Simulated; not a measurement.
# SiHCl (triplet): the correlation ladder at distance Cl1–H2 along a hydrogen transfer = 1.503 Å, 6-31G, part 2 of 2

Gaussian basis; 6-31G, core rule «outside noble gas», up to 10 orbitals frozen. The steps go on from the part before.

## Step 11: CASSCF and MRCISD+Q, 4 electrons in 4 orbitals

in.yaml

```yaml
crystal:
  periodic: [false, false, false]
  atoms:
    - {symbol: Cl, position_ang: [0.000000, 0.000000, -1.538333]}
    - {symbol: H, position_ang: [0.000000, 0.000000, -0.035333]}
    - {symbol: Si, position_ang: [0.000000, 0.000000, 1.573667]}
basis:
  gaussian: {orbitals: 6-31G}
magnetization: {spin_polarized: false, initial_magnetization: 2}
correlation: {method: fic_mrcisd_q, electrons: outside_noble_gas, active_space: {window: {electrons: 4, orbitals: 4}}}
```

Started as:

```
$ dft run in.yaml --threads 1 --pin off --events-out ev --progress --plain --max-ram 3968MiB --backend cpu
```

Output:

```text
Functional definition: HF
  name "HF"
  cite "Fock, Z. Phys. 61, 126 (1930) doi:10.1007/BF01340294"
  parent pbe
  exchange = exact_x
  correlation = 0
312 factors; integrals over basis functions are off by at most 2.8e-4 eV
mean field evaluation 1: about -20375.6321 eV, gradient 1.2e1 eV
mean field evaluation 2: about -20375.6353 eV, gradient 1.2e1 eV
mean field evaluation 4: about -20376.6715 eV, gradient 7.4e-1 eV
mean field evaluation 8: about -20376.6783 eV, gradient 8.1e-4 eV
mean field evaluation 16: about -20376.6783 eV, gradient 1.3e-4 eV
mean field evaluation 32: about -20376.6733 eV, gradient 2.4e-1 eV
mean field -20376.67833687 eV, -748.8291170714 hartree, gradient 2.7e-6 eV, S^2 2.000000; 9 other end points of the search recorded, 0 dependent functions left out
reference -20376.67833687 eV, -748.8291170714 hartree; 17, 15 occupied and 11, 13 virtual orbitals, 312 factors
state -20377.17193404 eV, -748.8472564327 hartree
contracted CI cycle   1: correlation 0.00000000 eV, 0.0000000000 hartree, residual 9.49e0 eV
contracted CI cycle   2: correlation -1.84407045 eV, -0.0677683393 hartree, residual 2.03e0 eV
contracted CI cycle   3: correlation -1.95989170 eV, -0.0720246917 hartree, residual 5.95e-1 eV
contracted CI cycle   4: correlation -1.96935492 eV, -0.0723724585 hartree, residual 2.20e-1 eV
contracted CI cycle   5: correlation -1.97094379 eV, -0.0724308483 hartree, residual 9.48e-2 eV
contracted CI cycle   6: correlation -1.97128344 eV, -0.0724433304 hartree, residual 4.46e-2 eV
contracted CI cycle   7: correlation -1.97134503 eV, -0.0724455938 hartree, residual 1.92e-2 eV
contracted CI cycle   8: correlation -1.97135637 eV, -0.0724460102 hartree, residual 7.66e-3 eV
contracted CI cycle   9: correlation -1.97135791 eV, -0.0724460670 hartree, residual 2.92e-3 eV
contracted CI cycle  10: correlation -1.97135818 eV, -0.0724460767 hartree, residual 1.21e-3 eV
state -20377.17193404 eV, -748.8472564327 hartree; corrected -20379.25506651 eV, -748.9238101389 hartree
state -20377.02750482 eV, -748.8419487569 hartree
contracted CI cycle   1: correlation 0.00000000 eV, 0.0000000000 hartree, residual 1.02e1 eV
contracted CI cycle   2: correlation -2.01776533 eV, -0.0741515084 hartree, residual 1.74e0 eV
contracted CI cycle   3: correlation -2.10329520 eV, -0.0772946729 hartree, residual 4.90e-1 eV
contracted CI cycle   4: correlation -2.11013828 eV, -0.0775461516 hartree, residual 1.48e-1 eV
contracted CI cycle   5: correlation -2.11103795 eV, -0.0775792137 hartree, residual 7.32e-2 eV
contracted CI cycle   6: correlation -2.11125250 eV, -0.0775870985 hartree, residual 3.28e-2 eV
contracted CI cycle   7: correlation -2.11129451 eV, -0.0775886420 hartree, residual 1.48e-2 eV
contracted CI cycle   8: correlation -2.11130194 eV, -0.0775889153 hartree, residual 5.03e-3 eV
contracted CI cycle   9: correlation -2.11130274 eV, -0.0775889444 hartree, residual 1.81e-3 eV
contracted CI cycle  10: correlation -2.11130283 eV, -0.0775889480 hartree, residual 5.75e-4 eV
state -20377.02750482 eV, -748.8419487569 hartree; corrected -20379.25264438 eV, -748.9237211273 hartree
state -20377.17193404 eV, -748.8472564327 hartree; corrected -20379.25506651 eV, -748.9238101389 hartree
Total energy: -20379.25506651 eV, -748.9238101389 hartree
```

It took 2 s on 1 thread of AMD EPYC 7R13, shared host.

From the report: 18 determinants; active occupations 1.97, 1.00, 1.00, 0.03.

## Step 12: CASSCF and NEVPT2, 4 electrons in 4 orbitals

Changes to in.yaml since step 11:

```diff
@@ -9,2 +9,2 @@
 magnetization: {spin_polarized: false, initial_magnetization: 2}
-correlation: {method: fic_mrcisd_q, electrons: outside_noble_gas, active_space: {window: {electrons: 4, orbitals: 4}}}
+correlation: {method: sc_nevpt2, electrons: outside_noble_gas, active_space: {window: {electrons: 4, orbitals: 4}}}
```

Launched as before.

Output (excerpt; [...] marks lines left out):

```text
Functional definition: HF
  name "HF"
  cite "Fock, Z. Phys. 61, 126 (1930) doi:10.1007/BF01340294"
  parent pbe
[...]
312 factors; integrals over basis functions are off by at most 2.8e-4 eV
[...]
mean field -20376.67833687 eV, -748.8291170714 hartree, gradient 2.7e-6 eV, S^2 2.000000; 9 other end points of the search recorded, 0 dependent functions left out
reference -20376.67833687 eV, -748.8291170714 hartree; 17, 15 occupied and 11, 13 virtual orbitals, 312 factors
state -20377.17193404 eV, -748.8472564327 hartree
state -20377.17193404 eV, -748.8472564327 hartree; corrected -20378.79432657 eV, -748.9068782584 hartree
state -20377.02750482 eV, -748.8419487569 hartree
state -20377.02750482 eV, -748.8419487569 hartree; corrected -20378.84372861 eV, -748.9086937502 hartree
state -20377.02750482 eV, -748.8419487569 hartree; corrected -20378.84372861 eV, -748.9086937502 hartree
the orbitals are reached from a further start. From the first start the search ends at -20377.17192382 eV, -748.8472560573 hartree
WARN: the results are in doubt because another end's mean lies 0.144 eV lower, and its corrected mean 0.049 eV higher
Total energy: -20378.84372861 eV, -748.9086937502 hartree
In doubt: another end's mean lies 0.144 eV lower, and its corrected mean 0.049 eV higher
```

Run time: 1.1 s. Hardware: 1 thread of AMD EPYC 7R13, shared host.

From the report: 8 determinants; active occupations 1.96, 1.00, 1.00, 0.04. Mind the lines of doubt at the end of the log.

## Step 13: CASSCF and MRCISD+Q, 12 electrons in 9 orbitals

Changes to in.yaml since step 12:

```diff
@@ -9,2 +9,2 @@
 magnetization: {spin_polarized: false, initial_magnetization: 2}
-correlation: {method: sc_nevpt2, electrons: outside_noble_gas, active_space: {window: {electrons: 4, orbitals: 4}}}
+correlation: {method: fic_mrcisd_q, electrons: outside_noble_gas, active_space: {window: {electrons: 12, orbitals: 9}, shells: [{species: Cl, l: s, shell: 3}, {species: Cl, l: p, shell: 3}, {species: H, l: s, shell: 1}, {species: Si, l: s, shell: 3}, {species: Si, l: p, shell: 3}]}}
```

Same command.

Output (excerpt; [...] marks lines left out):

```text
Functional definition: HF
  name "HF"
  cite "Fock, Z. Phys. 61, 126 (1930) doi:10.1007/BF01340294"
  parent pbe
[...]
538 factors; integrals over basis functions are off by at most 7.2e-8 eV
[...]
mean field -20376.67846604 eV, -748.8291218181 hartree, gradient 3.1e-6 eV, S^2 2.000000; 9 other end points of the search recorded, 0 dependent functions left out
reference -20376.67846604 eV, -748.8291218181 hartree; 17, 15 occupied and 11, 13 virtual orbitals, 538 factors
state -20377.69849347 eV, -748.8666071349 hartree
contracted CI cycle   1: correlation 0.00000000 eV, 0.0000000000 hartree, residual 8.86e0 eV
contracted CI cycle   2: correlation -1.43092571 eV, -0.0525855499 hartree, residual 1.76e0 eV
contracted CI cycle   3: correlation -1.49818094 eV, -0.0550571339 hartree, residual 4.04e-1 eV
contracted CI cycle   4: correlation -1.50178897 eV, -0.0551897266 hartree, residual 8.96e-2 eV
contracted CI cycle   5: correlation -1.50196793 eV, -0.0551963035 hartree, residual 1.93e-2 eV
contracted CI cycle   6: correlation -1.50197517 eV, -0.0551965696 hartree, residual 3.96e-3 eV
contracted CI cycle   7: correlation -1.50197550 eV, -0.0551965814 hartree, residual 7.95e-4 eV
state -20377.69849347 eV, -748.8666071349 hartree; corrected -20379.24982504 eV, -748.9236175186 hartree
Total energy: -20379.24982504 eV, -748.9236175186 hartree
Checks for a lower state left out: starts, orbital_swaps
```

Wall time 3.3 s (1 thread of AMD EPYC 7R13, shared host); peak memory 0.35 GiB.

From the report: 1,760 determinants; active occupations 2.00, 2.00, 2.00, 1.98, 1.95, 1.00, 1.00, 0.04, 0.03.

## Step 14: CASSCF and MRCISD+Q(relaxed), 12 electrons in 9 orbitals

in.yaml

```yaml
crystal:
  periodic: [false, false, false]
  atoms:
    - {symbol: Cl, position_ang: [0.000000, 0.000000, -1.538333]}
    - {symbol: H, position_ang: [0.000000, 0.000000, -0.035333]}
    - {symbol: Si, position_ang: [0.000000, 0.000000, 1.573667]}
basis:
  gaussian: {orbitals: 6-31G}
magnetization: {spin_polarized: false, initial_magnetization: 2}
correlation: {method: fic_mrcisd_q_relaxed, electrons: outside_noble_gas, active_space: {window: {electrons: 12, orbitals: 9}, shells: [{species: Cl, l: s, shell: 3}, {species: Cl, l: p, shell: 3}, {species: H, l: s, shell: 1}, {species: Si, l: s, shell: 3}, {species: Si, l: p, shell: 3}]}}
```

The command is unchanged.

Output (excerpt; [...] marks lines left out):

```text
Functional definition: HF
  name "HF"
  cite "Fock, Z. Phys. 61, 126 (1930) doi:10.1007/BF01340294"
  parent pbe
[...]
538 factors; integrals over basis functions are off by at most 7.2e-8 eV
[...]
mean field -20376.67846604 eV, -748.8291218181 hartree, gradient 3.1e-6 eV, S^2 2.000000; 9 other end points of the search recorded, 0 dependent functions left out
reference -20376.67846604 eV, -748.8291218181 hartree; 17, 15 occupied and 11, 13 virtual orbitals, 538 factors
state -20377.69849347 eV, -748.8666071349 hartree
contracted CI cycle   1: correlation 0.00000000 eV, 0.0000000000 hartree, residual 8.86e0 eV
contracted CI cycle   2: correlation -1.43092571 eV, -0.0525855499 hartree, residual 1.83e0 eV
contracted CI cycle   3: correlation -1.50394638 eV, -0.0552690100 hartree, residual 5.21e-1 eV
contracted CI cycle   4: correlation -1.50999624 eV, -0.0554913382 hartree, residual 1.86e-1 eV
contracted CI cycle   5: correlation -1.51069360 eV, -0.0555169658 hartree, residual 6.90e-2 eV
contracted CI cycle   6: correlation -1.51080269 eV, -0.0555209748 hartree, residual 2.79e-2 eV
contracted CI cycle   7: correlation -1.51082360 eV, -0.0555217431 hartree, residual 1.53e-2 eV
contracted CI cycle   8: correlation -1.51083138 eV, -0.0555220293 hartree, residual 8.97e-3 eV
contracted CI cycle   9: correlation -1.51083341 eV, -0.0555221038 hartree, residual 4.28e-3 eV
contracted CI cycle  10: correlation -1.51083381 eV, -0.0555221185 hartree, residual 1.74e-3 eV
contracted CI cycle  11: correlation -1.51083388 eV, -0.0555221211 hartree, residual 7.58e-4 eV
state -20377.69849347 eV, -748.8666071349 hartree; corrected -20379.25965733 eV, -748.9239788487 hartree
Total energy: -20379.25965733 eV, -748.9239788487 hartree
Checks for a lower state left out: starts, orbital_swaps
```

Run time: 4.2 s. Hardware: 1 thread of AMD EPYC 7R13, shared host; peak memory 0.35 GiB.

From the report: 1,760 determinants; active occupations 2.00, 2.00, 2.00, 1.98, 1.95, 1.00, 1.00, 0.04, 0.03.

## Step 15: CASSCF and NEVPT2, 12 electrons in 9 orbitals

in.yaml

```yaml
crystal:
  periodic: [false, false, false]
  atoms:
    - {symbol: Cl, position_ang: [0.000000, 0.000000, -1.538333]}
    - {symbol: H, position_ang: [0.000000, 0.000000, -0.035333]}
    - {symbol: Si, position_ang: [0.000000, 0.000000, 1.573667]}
basis:
  gaussian: {orbitals: 6-31G}
magnetization: {spin_polarized: false, initial_magnetization: 2}
correlation: {method: sc_nevpt2, electrons: outside_noble_gas, active_space: {window: {electrons: 12, orbitals: 9}, shells: [{species: Cl, l: s, shell: 3}, {species: Cl, l: p, shell: 3}, {species: H, l: s, shell: 1}, {species: Si, l: s, shell: 3}, {species: Si, l: p, shell: 3}]}}
```

Launched as before.

Output:

```text
Functional definition: HF
  name "HF"
  cite "Fock, Z. Phys. 61, 126 (1930) doi:10.1007/BF01340294"
  parent pbe
  exchange = exact_x
  correlation = 0
538 factors; integrals over basis functions are off by at most 7.2e-8 eV
mean field evaluation 1: about -20375.6320 eV, gradient 1.2e1 eV
mean field evaluation 2: about -20375.6354 eV, gradient 1.2e1 eV
mean field evaluation 4: about -20376.6715 eV, gradient 7.4e-1 eV
mean field evaluation 8: about -20376.6785 eV, gradient 8.2e-4 eV
mean field evaluation 16: about -20376.6785 eV, gradient 1.5e-4 eV
mean field evaluation 32: about -20376.6735 eV, gradient 2.4e-1 eV
mean field -20376.67846604 eV, -748.8291218181 hartree, gradient 3.1e-6 eV, S^2 2.000000; 9 other end points of the search recorded, 0 dependent functions left out
reference -20376.67846604 eV, -748.8291218181 hartree; 17, 15 occupied and 11, 13 virtual orbitals, 538 factors
state -20377.69849347 eV, -748.8666071349 hartree
state -20377.69849347 eV, -748.8666071349 hartree; corrected -20378.87921962 eV, -748.9099980207 hartree
Total energy: -20378.87921962 eV, -748.9099980207 hartree
Checks for a lower state left out: starts, orbital_swaps
```

Run time: 2.2 s. Hardware: 1 thread of AMD EPYC 7R13, shared host.

From the report: 1,760 determinants; active occupations 2.00, 2.00, 2.00, 1.98, 1.95, 1.00, 1.00, 0.04, 0.03.

## Step 16: Natural occupations

Natural occupations of the CASSCF valence state about the gap (report; correlated orbitals 3 to 9): 1.998, 1.976, 1.951, 1.004, 1.001, 0.041, 0.032. The count of effectively unpaired electrons, Σ n²(2 − n)², is 2.02; a single determinant of this spin has 2.

## Step 17: All levels against the top one

The yardstick is UCCSDTQ, where the cluster series has nearly closed. Rows without a time come out of other runs: HF, MP2 and CCSD of CCSD(T), CCSDT of CCSDT(Q), CASSCF and MRCISD of the multireference runs. The times of RCCSD(T), UCCSD(T) include forces.

Differences are taken before rounding.

```csv
method,energy from the lowest RHF (meV),from UCCSDTQ (meV),time
RHF,0.0,+2591.7,
UHF,-120.1,+2471.5,
RMP2,-2038.4,+553.3,
UMP2,-1999.0,+592.6,
CISD,-2432.3,+159.3,1 s
RCCSD,-2540.3,+51.3,
UCCSD,-2543.3,+48.4,
RCCSD(T),-2578.6,+13.1,1.7 s
UCCSD(T),-2578.7,+13.0,1.8 s
BCCD(T),-2578.4,+13.3,1.6 s
RCCSDT,-2589.6,+2.1,
UCCSDT,-2589.9,+1.8,
RCCSDT(Q),-2591.1,+0.5,6 s
UCCSDT(Q),-2591.6,+0.1,5.5 s
RCCSDTQ,-2591.5,+0.2,42 s (GPU)
UCCSDTQ,-2591.7,0,41 s (GPU)
CASSCF pair,-493.6,+2098.1,
MRCISD pair,-2465.0,+126.7,
MRCISD+Q pair,-2576.7,+14.9,2 s
CASSCF valence,-1020.2,+1571.5,
NEVPT2 valence,-2200.9,+390.8,2.2 s
MRCISD valence,-2522.1,+69.5,
MRCISD+Q valence,-2571.5,+20.2,3.3 s
MRCISD+Q(relaxed) valence,-2581.3,+10.4,4.2 s
```

Some runs used a GPU and others CPU threads alone; cost is compared among the CPU runs only.

Among the levels timed on like hardware, those that no quicker one beats, quickest first: CISD (1 s, +159.3 meV); BCCD(T) (1.6 s, +13.3 meV); RCCSD(T) (1.7 s, +13.1 meV); UCCSD(T) (1.8 s, +13.0 meV); MRCISD+Q(relaxed) valence (4.2 s, +10.4 meV); UCCSDT(Q) (5.5 s, +0.1 meV).

Not comparable, so not listed: CASSCF and NEVPT2, 4 electrons in 4 orbitals (they don't share determinant, frozen orbitals or solution with the rows shown, or repeat one).

## Step 18: Outcome

What follows sums up all 2 parts.

| quantity | value |
| --- | --- |
| UCCSDTQ below the RHF energy | -2.5917 eV |
| RMP2 from UCCSDTQ | +553.3 meV |
| UMP2 from UCCSDTQ | +592.6 meV |
| RCCSD from UCCSDTQ | +51.3 meV |
| RCCSD(T) from UCCSDTQ | +13.1 meV |
| UCCSD(T) from UCCSDTQ | +13.0 meV |
| RCCSDT(Q) from UCCSDTQ | +0.5 meV |
| UCCSDT(Q) from UCCSDTQ | +0.1 meV |
| MRCISD+Q pair from UCCSDTQ | +14.9 meV |
| NEVPT2 valence from UCCSDTQ | +390.8 meV |
| MRCISD+Q valence from UCCSDTQ | +20.2 meV |
| levels within 1 kcal/mol (43 meV) | RCCSD(T), UCCSD(T), BCCD(T), RCCSDT, UCCSDT, RCCSDT(Q), UCCSDT(Q), RCCSDTQ, MRCISD+Q pair, MRCISD+Q valence, MRCISD+Q(relaxed) valence |
| T1 diagnostic | 0.017 |
| effectively unpaired electrons | 2.02 |

RCCSD(T) lands +13.1 meV from the yardstick (0.5 % of the correlation energy). One determinant dominates. Of the multireference levels listed MRCISD+Q(relaxed) valence comes nearest in total energy (+10.4 meV), which doesn't show that its space is the better one. These misses are within one basis, not against nature; the frozen cores of restricted and unrestricted runs differ, which can shift their rows.

For cost: UCCSDT(Q) gets within 0.1 meV in 5.5 s; the quickest level in the cost chart, CISD, takes 1 s and misses by 159.3 meV.
